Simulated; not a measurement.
A calculation on rock-salt LiI returned lattice constant a 6.279 Å, bulk modulus 16.0 GPa.

For reference: bulk modulus 24 GPa (measured, 0 K, extrapolated to 0 K; as tabulated in Doll and Stoll (1998), arXiv:cond-mat/9801031).

Question: Which level of theory produced these numbers?
(A) PBE+SOC
(B) PBE
(C) r²SCAN
(D) Hartree–Fock

Answer: D, Hartree–Fock

The others give: r²SCAN 6.019 Å, 20.8 GPa; PBE 6.020 Å, 19.8 GPa; PBE+SOC 6.023 Å, 19.6 GPa.

Unless a cell is named, each level is at its own relaxed cell (Hartree–Fock 30.94, PBE 27.27, PBE+SOC 27.31, r²SCAN 27.25 Å³/atom).

Caveats: the Hartree–Fock cell is over a tenth larger in volume than the other levels' in the same rock-salt phase, since Hartree–Fock leaves out electron correlation, dispersion included. The program's density-functional and Hartree–Fock values are scalar-relativistic unless marked +SOC, with PAW data made under PBE.
